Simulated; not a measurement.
# Data sheet: Bi2Te3 (DFT)

Bi₂Te₃:
Space group R-3m, hexagonal axes (No. 166); a = b = 4.354 Å, c = 29.869 Å, α = β = 90.00°, γ = 120.00°

```tsv
atom	site	symmetry	x	y	z
Bi	6c	3m	0.0000	0.0000	0.4003
Te	3a	-3m	0.0000	0.0000	0.0000
Te	6c	3m	0.0000	0.0000	0.2090
```
(The calculation used a cell of 5 atoms; values per cell refer to that cell.)

Space group R-3m (No. 166); conventional cell a = b = 4.3536 Å, c = 29.8691 Å, α = β = 90.00°, γ = 120.00°.

Method: LDA in a plane-wave PAW code. The cell and atoms are relaxed at this level. Other levels are named where they apply.

Cell and energy:

* **Volume per atom**: 32.69 Å³
* **Density**: 8.14 g/cm³
* **Formation energy from the elements (no fitted shifts)**: -0.21 eV/atom

Electronic structure:

Band gap: 0.15 eV (direct)
Valence-band maximum: at Γ
Conduction-band minimum: at Γ
Electron effective mass: 0.066, 0.066, 0.074 mₑ (principal values)
Hole effective mass: 0.041, 0.041, 0.078 mₑ (principal values)

Phonons:

* **Highest zone-centre frequency (without LO–TO term)**: 4.22 THz
* **Zone-centre stability**: no imaginary mode at Γ

Measured values beside these (the calculation is for a static lattice, so differences also hold thermal and zero-point effects unless the basis says static lattice):

| quantity | measured | LDA | basis and source |
|---|---|---|---|
| a (Å) | 4.386 | 4.354 | temperature not stated; as given in Xin Luo, Michael B. Sullivan, Su Ying Quek, Physical Review B (2012), arXiv:1308.1523 |
| c (Å) | 30.497 | 29.869 | temperature not stated; as given in Xin Luo, Michael B. Sullivan, Su Ying Quek, Physical Review B (2012), arXiv:1308.1523 |
| ΔH_f (eV/atom) | -0.16 | -0.21 | room temperature; 298 K; as given in Amanda Wang, Ryan Kingsbury, Matthew McDermott et al., Scientific Reports (2021), doi:10.1038/s41598-021-94550-5 |

The cell was relaxed with LDA under the symmetry of its start. A crystal of weakly bound layers computed without a dispersion correction: the cell and the soft elastic constants depend strongly on that. The references are the lowest solids computed at this level, not always the standard phases. Spin–orbit coupling is left out wherever it is not named.

Potentials: the later of the program's two PAW sets.
